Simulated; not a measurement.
In DFT-PBEsol with PAW potentials, BN in the zinc blende structure (F-43m) relaxes to a = 3.606 Å. N has 4 nearest neighbours from 1.56 Å (tetrahedral); B has 4 nearest neighbours from 1.56 Å (tetrahedral). Against the elements it lies at -1.34 eV/atom, with no fitted shifts.

It is gapped at this level: 4.30 eV (indirect). The valence maximum lies at Γ and the conduction minimum at X (3 equivalent valleys). The screened hybrid HSE06 puts the gap at 5.80 eV. The electron mass is 0.29, 0.29, 0.89 mₑ (principal values).

The bulk modulus is 385 GPa. The relaxed-ion elastic constants in GPa are C11 = 792, C12 = 182, C44 = 456. The elastic constants imply a Debye temperature near 1900 K. Perturbation theory gives ε∞ = 4.63. Born charges are N -1.90, B +1.90 e.

Measured, for comparison: gap (eV) 6.20 [room temperature; 300 K; as given in arXiv:1206.3780] against 4.30; HSE06 5.80; a (Å) 3.593 [static lattice; 0 K; as given in Tamar Goldzak, Xiao Wang, Hong-Zhou Ye et al., The Journal of Chemical Physics (2022), arXiv:2208.04865] against 3.606; B₀ (GPa) 410 [static lattice; 0 K; as given in Daniel Mejia-Rodriguez, S. B. Trickey, Physical review. B. (2018), arXiv:1807.09216] against 385. The calculation is for a static lattice.

The cell was relaxed with PBEsol under the symmetry of its start. The references are the lowest solids computed at this level, not always the standard phases (solids in place of the gases).

Potentials: the later of the program's two PAW sets.
